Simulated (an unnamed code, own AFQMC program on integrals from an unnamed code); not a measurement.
# BOF (triplet): quantum Monte Carlo beside coupled cluster at distance B1–O2 = 2.971 Å, cc-pVDZ, part 2 of 2

unnamed code, Gaussian basis, and an in-house AFQMC program on its integrals; all values are calculated; cc-pVDZ, frozen cores.

## (8) CCSD(T) on UHF

Input file in.yaml:

```yaml
crystal:
  periodic: [false, false, false]
  atoms:
    - {symbol: B, position_ang: [0.000000, -0.847417, -0.424827]}
    - {symbol: O, position_ang: [0.000000, 0.727727, 2.094253]}
    - {symbol: F, position_ang: [0.000000, -0.130631, -1.521917]}
basis:
  gaussian: {orbitals: cc-pVDZ}
magnetization: {spin_polarized: true, initial_magnetization: 2}
correlation: {method: ccsd_t, electrons: outside_noble_gas, hamiltonian_folder: ham}
```

Command:

```
> dft run in.yaml --threads 1 --pin off --events-out ev --progress --plain --max-ram 1843MiB
```

Log:

```text
Functional definition: HF
  name "HF"
  cite "Fock, Z. Phys. 61, 126 (1930) doi:10.1007/BF01340294"
  parent pbe
  exchange = exact_x
  correlation = 0
389 factors; integrals over basis functions are off by at most 4.9e-4 eV
mean field evaluation 1: about -5405.3666 eV, gradient 2.2e1 eV
mean field evaluation 2: about -5405.4137 eV, gradient 2.2e1 eV
mean field evaluation 4: about -5411.4658 eV, gradient 7.7e0 eV
mean field evaluation 8: about -5412.2731 eV, gradient 4.9e-1 eV
mean field evaluation 16: about -5412.2926 eV, gradient 2.3e-5 eV
mean field evaluation 32: about -5412.2783 eV, gradient 7.4e-2 eV
mean field evaluation 64: about -5412.2913 eV, gradient 4.6e-2 eV
mean field evaluation 96: about -5408.8424 eV, gradient 1.2e-3 eV
mean field evaluation 128: about -5412.2926 eV, gradient 3.2e-3 eV
mean field evaluation 160: about -5412.2827 eV, gradient 2.1e-1 eV
mean field evaluation 192: about -5412.2775 eV, gradient 3.0e-6 eV
mean field evaluation 224: about -5408.6580 eV, gradient 2.0e0 eV
mean field evaluation 256: about -5406.0158 eV, gradient 1.9e1 eV
mean field evaluation 288: about -5412.2110 eV, gradient 1.1e-1 eV
mean field evaluation 320: about -5408.8109 eV, gradient 7.2e-2 eV
mean field evaluation 352: about -5407.7310 eV, gradient 2.2e0 eV
mean field evaluation 384: about -5408.7858 eV, gradient 1.2e-1 eV
mean field evaluation 416: about -5408.5865 eV, gradient 1.1e-2 eV
mean field evaluation 448: about -5407.8081 eV, gradient 7.7e-2 eV
mean field evaluation 480: about -5407.8387 eV, gradient 7.2e-1 eV
mean field evaluation 512: about -5403.0029 eV, gradient 1.7e1 eV
mean field evaluation 544: about -5412.2631 eV, gradient 2.1e-1 eV
mean field evaluation 576: about -5412.2775 eV, gradient 3.6e-3 eV
mean field evaluation 608: about -5412.2926 eV, gradient 5.5e-3 eV
mean field evaluation 640: about -5408.7441 eV, gradient 3.2e-2 eV
mean field evaluation 672: about -5408.5247 eV, gradient 6.3e-1 eV
mean field evaluation 704: about -5407.7483 eV, gradient 7.5e-2 eV
mean field evaluation 736: about -5412.2768 eV, gradient 6.1e-2 eV
mean field evaluation 768: about -5407.6387 eV, gradient 2.1e-3 eV
mean field evaluation 800: about -5407.8322 eV, gradient 1.5e-3 eV
mean field evaluation 832: about -5408.8187 eV, gradient 1.1e0 eV
mean field evaluation 864: about -5408.8542 eV, gradient 2.8e-2 eV
mean field evaluation 896: about -5408.6180 eV, gradient 1.5e-1 eV
mean field evaluation 928: about -5406.5422 eV, gradient 2.7e-1 eV
mean field evaluation 960: about -5408.7787 eV, gradient 3.6e-1 eV
mean field evaluation 992: about -5400.5183 eV, gradient 2.2e1 eV
mean field evaluation 1024: about -5412.2737 eV, gradient 2.2e0 eV
mean field evaluation 1056: about -5412.2584 eV, gradient 9.1e-2 eV
mean field evaluation 1088: about -5407.7688 eV, gradient 2.3e0 eV
mean field evaluation 1120: about -5407.8943 eV, gradient 2.0e-2 eV
mean field evaluation 1152: about -5407.6379 eV, gradient 7.6e-1 eV
mean field evaluation 1184: about -5408.7230 eV, gradient 2.3e-2 eV
mean field evaluation 1216: about -5408.1403 eV, gradient 6.7e0 eV
mean field -5412.29264370 eV, -198.8980860721 hartree, gradient 4.9e-6 eV, S^2 2.017677; 17 other end points of the search recorded, 0 dependent functions left out
determinant -5412.29264370 eV, -198.8980860721 hartree, with singles and doubles -5422.78323956 eV, -199.2836083594 hartree
determinant -5412.27747661 eV, -198.8975286922 hartree, with singles and doubles -5422.76311567 eV, -199.2828688199 hartree
determinant -5412.21103426 eV, -198.8950869806 hartree, with singles and doubles -5422.71186854 eV, -199.2809855226 hartree
determinant -5408.85484732 eV, -198.7717493855 hartree, with singles and doubles -5418.48930067 eV, -199.1258090156 hartree
determinant -5408.84236646 eV, -198.7712907222 hartree, with singles and doubles -5418.47597948 eV, -199.1253194711 hartree
determinant -5412.29264370 eV, -198.8980860721 hartree, with singles and doubles -5422.78672057 eV, -199.2837362841 hartree
determinant -5412.27747661 eV, -198.8975286922 hartree, with singles and doubles -5422.76879112 eV, -199.2830773891 hartree
determinant -5412.21103426 eV, -198.8950869806 hartree, with singles and doubles -5422.71260473 eV, -199.2810125772 hartree
3 core orbitals not correlated: weight in the atoms' cores, before any rotation towards them, 1.000 or more for the frozen orbitals, at most 0.000 for the correlated occupied ones
reference -5412.29264370 eV, -198.8980860721 hartree; 9, 7 occupied and 30, 32 virtual orbitals, 389 factors
second order -9.63335711 eV of doubles, -0.00000000 eV of singles
cycle   1  -10.49407368 eV  change    3.2e-6 eV  update   4.8e-6
perturbative correction -0.19293390 eV, -0.0070901902 hartree
Total energy: -5422.97965128 eV, -199.2908263567 hartree
```

It took 13 s on 1 thread of Arm Neoverse V1, shared host.

From the report: ⟨S²⟩ of the determinant 2.018 (pure triplet: 2.00); correlation -10.6870 eV; T1 0.018; largest double amplitude 0.11.

This run also writes the integrals to the folder ham.

## (9) Phaseless AFQMC, CISD trial on UHF

It reads the integrals that the CCSD(T) run on this determinant wrote.

Command:

```
> afqmc ham --method phaseless --trial cisd --walkers 60 --populations 1 --least-time 40 --time-step 0.005 --steps-per-block 50 --equilibration-blocks 40 --max-blocks 300 --target-error 0.00096 --factor-cut 1e-05 --start spin_pure --seed 9237 --release-times 0.24,0.51,0.99,1.62,2.4 --release-step 0.03 --release-every 4 --taylor-order 6
```

Log:

```text
orbitals 39  electrons 9 7  factors 269 of 389
reference energy -198.89808607 Eh
CCSD correlation -0.38564988 Eh in 23 cycles, weight of the determinant in the CISD state 0.8731
energy of the start -199.282022 Eh
 block  time / (1/Eh)  mean weight  energy / Eh
     1     0.250  0.9992  -199.277145
     2     0.500  0.9993  -199.287349
     3     0.750  0.9996  -199.289171
     4     1.000  1.0035  -199.295282
     5     1.250  1.0000  -199.300217
     6     1.500  0.9993  -199.283865
     7     1.750  0.9992  -199.293015
     8     2.000  0.9953  -199.297751
     9     2.250  1.0043  -199.282408
    10     2.500  0.9929  -199.293129
    11     2.750  0.9979  -199.289265
    16     4.000  1.0010  -199.302448
    21     5.250  1.0008  -199.293250
    26     6.500  0.9999  -199.305274
    31     7.750  1.0017  -199.285181
    36     9.000  0.9994  -199.283298
    41    10.250  1.0003  -199.291685
    46    11.500  1.0002  -199.289632
    51    12.750  1.0016  -199.297668
    56    14.000  0.9994  -199.296192
    61    15.250  0.9978  -199.287428
    66    16.500  1.0007  -199.295863
    71    17.750  0.9990  -199.289940
    76    19.000  0.9977  -199.287987
    81    20.250  0.9989  -199.287763
    86    21.500  1.0042  -199.315444
    91    22.750  0.9978  -199.293559
    96    24.000  1.0010  -199.289030
   101    25.250  0.9984  -199.290934
   106    26.500  1.0039  -199.286942
   111    27.750  0.9856  -199.290617
   116    29.000  0.9992  -199.295447
   121    30.250  1.0038  -199.316905
   126    31.500  1.0034  -199.285454
   131    32.750  1.0001  -199.295627
   136    34.000  1.0000  -199.282063
   141    35.250  1.0040  -199.287702
   146    36.500  0.9998  -199.285718
   151    37.750  0.9998  -199.295616
   156    39.000  1.0021  -199.290770
   161    40.250  1.0018  -199.283725
   166    41.500  1.0001  -199.287886
   171    42.750  0.9989  -199.284002
   176    44.000  0.9997  -199.292564
   181    45.250  0.9972  -199.295399
   186    46.500  1.0008  -199.278946
   191    47.750  0.9985  -199.286075
   196    49.000  0.9993  -199.294597
blocks merged  error / Eh  count
     1  0.000594  160
     2  0.000649  80
     4  0.000728  40
     8  0.000716  20
    16  0.000799  10
released: time / (1/Eh)  energy / Eh  error  mean overlap
  0.24  -199.292813  0.000835  0.9921
  0.51  -199.293488  0.000804  0.9845
  0.99  -199.291013  0.000940  1.0056
  1.62  -199.291731  0.001420  0.9681
  2.40  -199.291829  0.001771  0.9951
energy -199.291543 +/- 0.000728 Eh
```

Hardware: 1 thread of Arm Neoverse V1, shared host.

Energy -5422.9992 ± 0.0198 eV. Caveats: constraint bias not in the error.

## (10) Phaseless AFQMC, single-determinant trial on UHF

It reads the integrals that the CCSD(T) run on this determinant wrote.

Command:

```
> afqmc ham --method phaseless --trial hf --walkers 120 --populations 1 --least-time 40 --time-step 0.005 --steps-per-block 20 --equilibration-blocks 160 --max-blocks 600 --target-error 0.00288 --factor-cut 1e-05 --start spin_pure --seed 8536 --taylor-order 6
```

Log:

```text
orbitals 39  electrons 9 7  factors 269 of 389
reference energy -198.89808607 Eh
CCSD correlation -0.38564988 Eh in 23 cycles, weight of the determinant in the CISD state 0.8731
energy of the start -198.898498 Eh
 block  time / (1/Eh)  mean weight  energy / Eh
     1     0.100  1.0027  -199.028184
     2     0.200  1.0050  -199.106851
     3     0.300  1.0041  -199.176884
     4     0.400  1.0026  -199.255648
     5     0.500  1.0038  -199.233350
     6     0.600  1.0022  -199.260467
     7     0.700  1.0002  -199.259944
     8     0.800  0.9994  -199.267684
     9     0.900  1.0020  -199.230257
    10     1.000  0.9985  -199.244351
    20     2.000  0.9988  -199.230326
    39     3.900  0.9999  -199.281940
    58     5.800  1.0013  -199.342452
    77     7.700  1.0026  -199.293288
    96     9.600  0.9981  -199.259765
   115    11.500  1.0004  -199.332931
   134    13.400  1.0015  -199.329518
   153    15.300  0.9998  -199.321323
   172    17.200  1.0014  -199.300433
   191    19.100  1.0005  -199.252256
   210    21.000  0.9968  -199.287679
   229    22.900  1.0008  -199.296775
   248    24.800  0.9988  -199.274165
   267    26.700  1.0041  -199.287901
   286    28.600  0.9986  -199.312101
   305    30.500  0.9986  -199.294259
   324    32.400  0.9983  -199.305628
   343    34.300  0.9994  -199.314347
   362    36.200  1.0031  -199.263649
   381    38.100  0.9983  -199.347355
   400    40.000  1.0000  -199.272781
   419    41.900  1.0011  -199.346294
   438    43.800  1.0024  -199.268003
   457    45.700  1.0020  -199.317732
   476    47.600  0.9945  -199.250672
   495    49.500  0.9989  -199.293479
   514    51.400  0.9978  -199.247544
   533    53.300  0.9963  -199.316823
   552    55.200  1.0005  -199.300409
   571    57.100  1.0023  -199.261572
   590    59.000  1.0027  -199.282281
   609    60.900  0.9965  -199.295554
   628    62.800  0.9981  -199.298095
   647    64.700  1.0001  -199.332123
   666    66.600  1.0008  -199.289259
   685    68.500  1.0013  -199.296159
   704    70.400  1.0001  -199.280895
   723    72.300  1.0004  -199.290430
   742    74.200  0.9978  -199.296660
blocks merged  error / Eh  count
     1  0.001316  600
     2  0.001678  300
     4  0.002100  150
     8  0.002443  75
    16  0.002600  37
    32  0.003151  18
    64  0.004115  9
energy -199.295184 +/- 0.003151 Eh
```

Energy -5423.0982 ± 0.0857 eV. Caveats: constraint bias not in the error. The error still grows with block length (0.0707 to 0.1120 eV), so the bar may be too small.

## (11) All levels side by side

On the UHF determinant, counted from CCSD(T) (a yardstick, not exact):

| level | energy (eV) | from CCSD(T) (kJ/mol) | statistical error (kJ/mol) |
| --- | --- | --- | --- |
| HF | -5412.2926 | +1031.1 |  |
| MP2 | -5421.9260 | +101.7 |  |
| CCSD | -5422.7867 | +18.6 |  |
| CCSD(T) | -5422.9797 | 0.0 |  |
| Phaseless AFQMC, CISD trial, step 0.005, 60 walkers | -5422.9992 | -1.9 | 1.9 |
| Phaseless AFQMC, single-determinant trial, step 0.005, 120 walkers | -5423.0982 | -11.4 | 8.3 |

The functionals' totals stand on their own zeros and serve differences with other points: PBE -5429.040 eV; r2SCAN -5432.390 eV; PBE0 -5429.336 eV; B3LYP -5435.165 eV; wB97M-V -5433.821 eV; B2PLYP -5430.926 eV.

## (12) Outcome

This closing draws on all 2 parts.

| quantity | value |
| --- | --- |
| Phaseless AFQMC, CISD trial on UHF from CCSD(T) | -1.9 ± 1.9 kJ/mol |
| Phaseless AFQMC, single-determinant trial on UHF from CCSD(T) | -11.4 ± 8.3 kJ/mol |

In words: On UHF the phaseless walk with the CISD trial lies -1.9 kJ/mol from CCSD(T), within three error bars. Error bars are statistical and leave out the constraint, the time step and what remains of the start.
